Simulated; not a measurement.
With the unnamed program at the HSE06 level (PAW), NiO in the rock salt structure (Fm-3m) relaxes to a = 4.175 Å. O has 6 nearest neighbours from 2.09 Å (octahedral); Ni has 6 nearest neighbours from 2.09 Å (octahedral).

It is gapped at this level: 4.51 eV (indirect). The valence maximum lies at T and the conduction minimum at Γ. The magnetic state found is antiferromagnetic.

An equation-of-state fit gives a bulk modulus of 2110 kbar. Bader charges are O -1.30, Ni +1.30 e.

Measured, for comparison: gap (eV) 3.70 [optical gap; temperature not stated; as given in Peitao Liu, Cesare Franchini, Martijn Marsman et al., Journal of Physics Condensed Matter (2019), arXiv:1902.05025] against 4.51. The calculation is for a static lattice.

The HSE06 relaxation kept the symmetry of its start, as lowered by the spin order. Spin order of the final state: antiferromagnetic, chosen from 3 collinear starts compared on coarse meshes with r²SCAN (ties went to the first, and starts can fall back to one state), not a proven ground state. Textbook magnetic order: antiferromagnetic. Other orbital occupations within this spin state were not tried. The hybrid was solved on a coarse mesh, the path and, where they were found, the r²SCAN edge points; its band edges are the extreme levels among these. Point labels and valley counts follow the cell and symmetry of the run, lower than the named group.

Potentials: the later of the program's two PAW sets.
